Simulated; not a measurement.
System: zinc-blende ZnTe. Method: rVV10 (plane waves, PAW).

Numerical settings: plane-wave cutoff 520 eV, 10×10×10 k mesh, Fermi–Dirac smearing 0.01 eV, scalar-relativistic PAW data made under PBE.

The direct gap at Γ against volume; x = 100 ln(V/29.679 Å³). One gap is withheld.

| V (Å³/atom) | x | gap (eV) |
|---|---|---|
| 27.898 | -6.19 | 1.119 |
| 28.492 | -4.08 | 1.015 |
| 29.085 | -2.02 | 0.916 |
| 29.679 | 0.00 | 0.821 |
| 30.272 | 1.98 | 0.730 |
| 30.866 | 3.92 | 0.643 |
| 31.459 | 5.82 | ? |

Task: Fit a straight line to the rows shown, give the volume deformation potential and predict the withheld gap.

Result: Means of the 6 rows: x̄ = -1.065, ȳ = 0.8740 eV. Σ(x − x̄)(y − ȳ) = -3.3673 and Σ(x − x̄)² = 71.524, so the slope is -0.0471 eV per unit of x, and dE_g/d ln V = -4.7 eV. At x = 5.82: 0.8740 + (-0.0471) × (5.82 − (-1.065)) = 0.550 eV. The run gives 0.560 eV, 0.010 eV above the line, as the curve bends the same way over all rows.

Measured, for comparison: band gap 2.43 eV (zero-point renormalisation of 40 meV (experimental, the table's column) added back here, direct; inputs from Miglio et al. (2020), arXiv:2011.12765).

Spin–orbit coupling is not included; with these elements it can move the gap by several tenths of an eV or more.
